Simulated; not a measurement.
# Al₂ (singlet): one geometry, many settings at distance Al1–Al2 = 4.840 Å, part 2 of 2

Gaussian basis; the settings change from run to run. Earlier steps stand in the parts before.

### 8 CCSD/aug-cc-pVDZ

in.yaml

```yaml
crystal:
  periodic: [false, false, false]
  atoms:
    - {symbol: Al, position_ang: [0.000000, 0.000000, 0.000000]}
    - {symbol: Al, position_ang: [0.000000, 0.000000, 4.840000]}
basis:
  gaussian: {orbitals: aug-cc-pVDZ}
magnetization: {spin_polarized: false}
hamiltonian: {xc: {name: PBE}}
correlation: {method: ccsd, electrons: all}
```

On the command line:

```sh
$ dft run in.yaml --threads 1 --pin off --events-out ev --progress --plain --max-ram 2393MiB
```

Standard output:

```text
Functional definition: PBE
  name "PBE"
  cite "Perdew, Burke & Ernzerhof, Phys. Rev. Lett. 77, 3865 (1996) doi:10.1103/PhysRevLett.77.3865"
  parent pbe
  parameter kappa = 0.804
  parameter beta = 0.06672455060314922
  exchange = pbe_x(kappa = kappa, mu = beta*pi^2/3)
  correlation = pbe_c(beta = beta)
546 factors; integrals over basis functions are off by at most 3.5e-4 eV
mean field evaluation 1: about -13182.4592 eV, gradient 3.2e0 eV
mean field evaluation 2: about -13182.4582 eV, gradient 3.2e0 eV
mean field evaluation 4: about -13182.5676 eV, gradient 4.6e-1 eV
mean field evaluation 8: about -13182.5694 eV, gradient 1.1e-3 eV
mean field evaluation 16: about -13181.4798 eV, gradient 2.9e0 eV
mean field evaluation 32: about -13182.0643 eV, gradient 3.6e-1 eV
mean field evaluation 64: about -13182.5516 eV, gradient 1.2e0 eV
mean field -13182.56941702 eV, -484.4504906090 hartree, gradient 5.7e-7 eV, S^2 0.000000; 12 other end points of the search recorded, 0 dependent functions left out; unrestricted orbitals would lower it
mean field evaluation 96: about -13162.8498 eV, gradient 2.7e0 eV
unrestricted determinant -13163.50569031 eV, -483.7499115741 hartree, S^2 1.0302
reference -13161.88826326 eV, -483.6904722266 hartree; 13, 13 occupied and 41, 41 virtual orbitals, 546 factors
second order -3.08591003 eV of doubles, -0.28456908 eV of singles
cycle   1  -3.87372651 eV  change   -5.1e-1 eV  update   1.3e-1
cycle   2  -4.24302259 eV  change   -3.7e-1 eV  update   6.5e-2
cycle   3  -4.28986724 eV  change   -4.7e-2 eV  update   2.4e-2
cycle   4  -4.30112667 eV  change   -1.1e-2 eV  update   9.7e-3
cycle   5  -4.30302980 eV  change   -1.9e-3 eV  update   3.9e-3
cycle   6  -4.30080038 eV  change    2.2e-3 eV  update   2.2e-3
cycle   7  -4.30020589 eV  change    5.9e-4 eV  update   1.4e-3
cycle   8  -4.30094676 eV  change   -7.4e-4 eV  update   9.6e-4
cycle   9  -4.30089491 eV  change    5.2e-5 eV  update   4.9e-4
cycle  10  -4.30093090 eV  change   -3.6e-5 eV  update   1.5e-4
cycle  11  -4.30095246 eV  change   -2.2e-5 eV  update   4.5e-5
cycle  12  -4.30093506 eV  change    1.7e-5 eV  update   1.6e-5
Total energy: -13166.18919832 eV, -483.8485286749 hartree
```

It took 6 s on 1 thread of Arm Neoverse V1, shared host.

From the report: correlation -4.3009 eV; T1 0.008; largest double amplitude 0.29. The orbitals are Kohn-Sham ones, so correlation energy and T1 don't compare with those on Hartree-Fock orbitals.

### 9 CCSD(T) on UHF/cc-pVDZ

in.yaml

```yaml
crystal:
  periodic: [false, false, false]
  atoms:
    - {symbol: Al, position_ang: [0.000000, 0.000000, 0.000000]}
    - {symbol: Al, position_ang: [0.000000, 0.000000, 4.840000]}
basis:
  gaussian: {orbitals: cc-pVDZ, fitting: {mean_field: def2-universal-jkfit}}
magnetization: {spin_polarized: true, initial_magnetization: 0}
correlation: {method: ccsd_t, electrons: valence}
accuracy: high
scf: {lower_state_search: off}
output: {forces: true}
```

Launched as before.

Standard output:

```text
Functional definition: HF
  name "HF"
  cite "Fock, Z. Phys. 61, 126 (1930) doi:10.1007/BF01340294"
  parent pbe
  exchange = exact_x
  correlation = 0
these checks for a lower state are left out or cut short: starts, cluster_reference, orbital_swaps, neighbouring_geometries, increment
256 factors; integrals over basis functions are off by at most 5.2e-2 eV
mean field evaluation 1: about -13162.0615 eV, gradient 2.0e0 eV
mean field evaluation 2: about -13162.1602 eV, gradient 7.4e-1 eV
mean field evaluation 4: about -13162.1782 eV, gradient 6.7e-4 eV
mean field evaluation 8: about -13162.2390 eV, gradient 3.8e-1 eV
mean field evaluation 16: about -13163.4104 eV, gradient 1.4e0 eV
mean field evaluation 32: about -13163.4680 eV, gradient 5.4e-2 eV
mean field -13163.47140059 eV, -483.7486514503 hartree, gradient 1.4e-8 eV, S^2 1.032049; 3 other end points of the search recorded, 0 dependent functions left out
10 core orbitals not correlated: weight in the atoms' cores, before any rotation towards them, 1.000 or more for the frozen orbitals, at most 0.000 for the correlated occupied ones
reference -13163.47140059 eV, -483.7486514503 hartree; 3, 3 occupied and 23, 23 virtual orbitals, 256 factors
second order -1.68370599 eV of doubles, -0.00000000 eV of singles
cycle   1  -2.23688220 eV  change   -5.5e-1 eV  update   8.8e-2
cycle   2  -2.55848729 eV  change   -3.2e-1 eV  update   3.9e-2
cycle   3  -2.57267221 eV  change   -1.4e-2 eV  update   8.8e-3
cycle   4  -2.58047924 eV  change   -7.8e-3 eV  update   3.0e-3
cycle   5  -2.57940886 eV  change    1.1e-3 eV  update   2.0e-3
cycle   6  -2.57778796 eV  change    1.6e-3 eV  update   1.6e-3
cycle   7  -2.58044052 eV  change   -2.7e-3 eV  update   1.0e-3
cycle   8  -2.58001993 eV  change    4.2e-4 eV  update   6.4e-4
cycle   9  -2.57896499 eV  change    1.1e-3 eV  update   3.7e-4
cycle  10  -2.57959905 eV  change   -6.3e-4 eV  update   2.0e-4
cycle  11  -2.57961353 eV  change   -1.4e-5 eV  update   1.4e-4
cycle  12  -2.57960599 eV  change    7.5e-6 eV  update   9.2e-5
cycle  13  -2.57955273 eV  change    5.3e-5 eV  update   5.2e-5
cycle  14  -2.57957265 eV  change   -2.0e-5 eV  update   3.5e-5
cycle  15  -2.57958462 eV  change   -1.2e-5 eV  update   1.9e-5
cycle  16  -2.57958143 eV  change    3.2e-6 eV  update   1.2e-5
cycle  17  -2.57957754 eV  change    3.9e-6 eV  update   7.4e-6
cycle  18  -2.57957591 eV  change    1.6e-6 eV  update   6.0e-6
cycle  19  -2.57957788 eV  change   -2.0e-6 eV  update   4.4e-6
cycle  20  -2.57958046 eV  change   -2.6e-6 eV  update   2.4e-6
cycle  21  -2.57957974 eV  change    7.2e-7 eV  update   1.3e-6
cycle  22  -2.57957843 eV  change    1.3e-6 eV  update   7.5e-7
cycle  23  -2.57957824 eV  change    1.9e-7 eV  update   4.1e-7
cycle  24  -2.57957827 eV  change   -3.1e-8 eV  update   3.0e-7
cycle  25  -2.57957839 eV  change   -1.2e-7 eV  update   2.2e-7
cycle  26  -2.57957842 eV  change   -3.6e-8 eV  update   1.6e-7
cycle  27  -2.57957836 eV  change    6.6e-8 eV  update   1.1e-7
cycle  28  -2.57957832 eV  change    4.3e-8 eV  update   8.5e-8
cycle  29  -2.57957828 eV  change    3.3e-8 eV  update   5.4e-8
cycle  30  -2.57957828 eV  change   -1.2e-9 eV  update   3.9e-8
cycle  31  -2.57957830 eV  change   -1.3e-8 eV  update   3.6e-8
cycle  32  -2.57957840 eV  change   -1.0e-7 eV  update   5.0e-8
cycle  33  -2.57957845 eV  change   -5.1e-8 eV  update   2.5e-8
cycle  34  -2.57957846 eV  change   -1.1e-8 eV  update   1.4e-8
cycle  35  -2.57957846 eV  change   -4.0e-9 eV  update   9.3e-9
cycle  36  -2.57957846 eV  change  -8.9e-10 eV  update   6.3e-9
cycle  37  -2.57957846 eV  change    1.2e-9 eV  update   4.2e-9
cycle  38  -2.57957846 eV  change    1.9e-9 eV  update   2.9e-9
cycle  39  -2.57957846 eV  change    1.3e-9 eV  update   2.0e-9
cycle  40  -2.57957846 eV  change  -4.9e-10 eV  update   1.1e-9
cycle  41  -2.57957846 eV  change  -4.5e-10 eV  update  6.7e-10
perturbative correction -0.04255634 eV, -0.0015639166 hartree
the calculation of the forces begins
Total energy: -13166.09353539 eV, -483.8450131267 hartree
Atom 0 at     0.000000     0.000000     0.000000 Å, force     0.000000    -0.000000     0.075598 eV/Å
Atom 1 at     0.000000     0.000000     4.840000 Å, force    -0.000000     0.000000    -0.075598 eV/Å
Dipole moment:     0.000000     0.000000     0.133830 e Å
Checks for a lower state left out: starts, cluster_reference, orbital_swaps, neighbouring_geometries, increment
```

It took 1.9 s on 1 thread of Arm Neoverse V1, shared host.

From the report: ⟨S²⟩ of the determinant 1.032 (pure singlet: 0.00); correlation -2.6221 eV; T1 0.017; largest double amplitude 0.10. The determinant is far from a pure spin state, so its energy mixes those of several spin states (harmless only where they are near-degenerate, as at dissociation).

### 10 CASCI(2,3)/def2-SVP

in.yaml

```yaml
crystal:
  periodic: [false, false, false]
  atoms:
    - {symbol: Al, position_ang: [0.000000, 0.000000, 0.000000]}
    - {symbol: Al, position_ang: [0.000000, 0.000000, 4.840000]}
basis:
  gaussian: {orbitals: def2-SVP}
correlation: {active_space: {window: {electrons: 2, orbitals: 3}, fixed_orbitals: true, states: [{multiplicity: 1, weights: [0.5, 1]}], root: 0}}
```

Same command.

Standard output:

```text
Functional definition: HF
  name "HF"
  cite "Fock, Z. Phys. 61, 126 (1930) doi:10.1007/BF01340294"
  parent pbe
  exchange = exact_x
  correlation = 0
501 factors; integrals over basis functions are off by at most 1.3e-7 eV
mean field evaluation 1: about -13157.4913 eV, gradient 2.9e0 eV
mean field evaluation 2: about -13157.4891 eV, gradient 2.9e0 eV
mean field evaluation 4: about -13157.6045 eV, gradient 2.9e-1 eV
mean field evaluation 8: about -13157.6058 eV, gradient 6.1e-6 eV
mean field evaluation 16: about -13157.5122 eV, gradient 1.4e0 eV
mean field evaluation 32: about -13157.6063 eV, gradient 6.5e-1 eV
mean field -13157.60575075 eV, -483.5330927945 hartree, gradient 7.5e-6 eV, S^2 0.000000; 7 other end points of the search recorded, 0 dependent functions left out
reference -13157.60575075 eV, -483.5330927945 hartree; 13, 13 occupied and 23, 23 virtual orbitals, 501 factors
state -13158.65921475 eV, -483.5718068826 hartree
state -13157.23435727 eV, -483.5194443361 hartree
WARN: the results are in doubt because the space or a class takes a part of the degenerate orbitals at 0.8130 eV
Total energy: -13158.65921475 eV, -483.5718068826 hartree
In doubt: the space or a class takes a part of the degenerate orbitals at 0.8130 eV
```

It took 0.27 s on 1 thread of Arm Neoverse V1, shared host.

From the report: 3 determinants; active occupations (of the averaged states) 1.19, 0.67, 0.14. Mind the lines of doubt at the end of the log.

### 11 The runs in one table

Where basis and cores are those of an earlier FCI/cc-pVDZ run (-13166.1908 eV), and the state is the same kind, the miss against it is given. † marks a result that the program doubts.

| level | correlated | functions | energy (eV) | from FCI (meV) | time |
| --- | --- | --- | --- | --- | --- |
| CCSDT on RHF/cc-pVDZ † | valence | 36 | -13166.1661 | 24.8 | 5.5 s |
| CISD/cc-pVDZ | outside noble gas | 36 | -13165.4357 | 755.1 | 0.54 s |
| BCCD on RHF/cc-pVTZ-DK † | valence | 68 | -13190.0702 |  | 12 s |
| HF/def2-SVP |  | 36 | -13157.6058 |  | 0.18 s |
| CASCI(4,4)/cc-pVDZ |  | 36 | -13162.2948 | 3896.0 | 0.3 s |
| MRCISD+Q(relaxed)(4,6)/cc-pVDZ (mean of several states) | outside noble gas | 36 | -13166.1856 |  | 6.5 s |
| CCSD/aug-cc-pVDZ (on PBE orbitals) | all | 54 | -13166.1892 |  | 6 s |
| CCSD(T) on UHF/cc-pVDZ | valence | 36 | -13166.0935 | 97.3 | 1.9 s |
| CASCI(2,3)/def2-SVP (lowest root of an average) † |  | 36 | -13158.6592 |  | 0.27 s |

### 12 Results

The summary covers parts 1 to 2.

| quantity | value |
| --- | --- |
| runs | 9 |
| quickest | HF/def2-SVP, 0.18 s |
| slowest | BCCD on RHF/cc-pVTZ-DK †, 12 s |

In words: Total energies in different bases, with other cores or another treatment of relativity can't be set against each other. BCCD on RHF/cc-pVTZ-DK † took 64 times as long as HF/def2-SVP; the jobs differ in more than the method. Among the correlated runs with a miss given, it spans +25 to +755 meV. Hartree-Fock, CASSCF and CASCI lack dynamic correlation by design.
